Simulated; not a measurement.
In r²SCAN+D4 in a plane-wave PAW code, Cu in the fcc (Cu type) structure (Fm-3m) relaxes to a = 3.560 Å. Cu has 12 nearest neighbours from 2.52 Å (cuboctahedral).

Electronic character: metallic (no gap).

Measured, for comparison: a (Å) 3.595 [static lattice; 0 K; as given in Gábor I. Csonka, John P. Perdew, Adrienn Ruzsinszky et al., Physical Review B (2009), arXiv:0903.4037] against 3.560. The calculation is for a static lattice.

The r²SCAN+D4 relaxation kept the symmetry of its start. No spin polarisation was allowed. The pairwise dispersion correction was not fitted to metals.

Potentials: the later of the program's two PAW sets.
